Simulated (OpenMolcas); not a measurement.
# BPW91/6-311++G(d,p) run of CH2Cl2 (dichloromethane)

Aim: a geometry optimisation of CH2Cl2 (dichloromethane). 

Program for the calculation: OpenMolcas 26.06.

1 further run of the same task is left out (set aside as unsound or not needed).

### Step 1. Starting point

CH2Cl2: 5 atoms, total charge 0, spin state singlet. As SMILES, `ClCCl`. The coordinates come from a PBE0-D4/def2-TZVP relaxation. The run starts from this shape.

Bond lengths: Cl1–C2 1.762 Å, C2–Cl3 1.762 Å, C2–H4 1.086 Å, C2–H5 1.086 Å. Angles: Cl1–C2–Cl3 112.9°, Cl1–C2–H4 108.1°, Cl1–C2–H5 108.1°, Cl3–C2–H4 108.1°, Cl3–C2–H5 108.1°, H4–C2–H5 111.4°.

### Step 2. A structure relaxation at BPW91/6-311++G(d,p)

File struct.xyz:

```xyz
5

Cl     1.630750    -0.338670     0.265360
C     -0.101090    -0.082670     0.062890
Cl    -0.474220     1.284450    -0.984760
H     -0.525010    -0.976700    -0.384090
H     -0.530410     0.113600     1.040610
```

File job.input:

```
&GATEWAY
  BasLib=$CurrDir
  Coord=struct.xyz
  Basis=6-311ppGss
  Group=NoSym
>>> EXPORT MOLCAS_MAXITER=40
>>> Do While

&SEWARD

&SCF
  KSDFT=2
  1.0 GGA_X_B88
  1.0 GGA_C_PW91
  PrOrbitals=0

&SLAPAF
>>> EndDo
```

The basis set 6-311++G** is read from a file made from the Basis Set Exchange's data (not shown).

Command:

```console
export MOLCAS_MEM=1860
pymolcas job.input > job.log
```

What values should one expect? Wanted: total energy at the end; dipole moment; HOMO energy; LUMO energy; HOMO–LUMO gap.

Answer, from the run:

Level: BPW91/6-311++G**.

| quantity | value |
| --- | --- |
| total energy at the end | -959.75932 Eh |
| dipole moment | 1.76 D |
| HOMO energy | -7.41 eV |
| LUMO energy | -1.56 eV |
| HOMO–LUMO gap | 5.85 eV |

In words: At the final geometry: Bond lengths: Cl1–C2 1.794 Å, C2–Cl3 1.794 Å, C2–H4 1.092 Å, C2–H5 1.092 Å. Angles: Cl1–C2–Cl3 113.5°, Cl1–C2–H4 107.8°, Cl1–C2–H5 107.8°, Cl3–C2–H4 107.8°, Cl3–C2–H5 107.8°, H4–C2–H5 112.1°. The optimisation took 6 steps and changed the energy by -0.025 eV. Experiment gives 1.60 D for the dipole moment (NIST CCCBDB), so the computed value is 0.16 D (10 %) too high.

**Sources of the measured values.**

From NIST CCCBDB, for the gas: dipole moment 1.6 D.

Run time: the OpenMolcas run behind this (5 atoms in its input) took 70 s (wall time) on one thread of Arm Neoverse V2. The host was shared with other jobs, which can slow a run.
